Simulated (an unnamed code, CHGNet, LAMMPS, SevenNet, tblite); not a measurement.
# How well does each level of theory give the elastic constant C44 of rock-salt PbSe?

Reference value: 15.9 GPa (measured, temperature not stated, not corrected to a static lattice; as tabulated in Oses et al. (2018), arXiv:1811.08464).

Q: What do ionic model fan2014, GFN2-xTB, CHGNet 0.3.0, CHGNet-r²SCAN, SevenNet-0, LDA, PBE, PBEsol, r²SCAN give, and how far is each from the reference?

A: 
| level (code) | value (GPa) | cell (Å³/atom) | difference (%) |
|---|---|---|---|
| ionic model fan2014 (rigid ions, LAMMPS) | 16.4 | 28.16 | +3.1 |
| GFN2-xTB (tblite) | 13.0 | 28.90 | -18.2 |
| CHGNet 0.3.0 | 3.70 | 30.04 | -77 |
| CHGNet-r²SCAN | 6.50 | 29.53 | -59 |
| SevenNet-0 | 10.1 | 30.12 | -36 |
| LDA (unnamed code) | 18.2 | 27.57 | +14.5 |
| PBE (unnamed code) | 17.3 | 30.05 | +8.8 |
| PBEsol (unnamed code) | 17.6 | 28.42 | +10.7 |
| r²SCAN (unnamed code) | 18.3 | 29.47 | +15.1 |

The reference's temperature isn't stated, so close values are not ranked against it. Off by more than 25 %, or 35 % on the side where a correction would as a rule narrow the miss (bounds picked here): CHGNet 0.3.0 (-77 %), CHGNet-r²SCAN (-59 %), SevenNet-0 (-36 %).

The measured value isn't corrected to a static lattice, so vibrations enter the comparison. A static lattice is as a rule stiffer than a warm one, by over a tenth in soft solids.  Density-functional levels without +SOC have no spin–orbit coupling. GFN2-xTB: the method was fitted mainly to molecules. GFN2-xTB: the run uses a supercell at the zone centre in place of a k mesh. LDA: the solid has no gap at this level, which affects its response. Each level is taken at its own relaxed cell. Cutoffs and k meshes differ between the levels. The unnamed code's density-functional and Hartree–Fock values are scalar-relativistic unless marked +SOC, with PAW data made under PBE.

Empirical potentials (ionic model fan2014) are fitted to chosen data: where that held the value shown, agreement is built in, and what lay outside the fit can be far off. Machine-learned potentials (CHGNet 0.3.0, CHGNet-r²SCAN, SevenNet-0) are trained on DFT data: a solid inside that data is no test of them.

Differences are worked out from the printed values.

The unnamed code is a program for electronic structure.
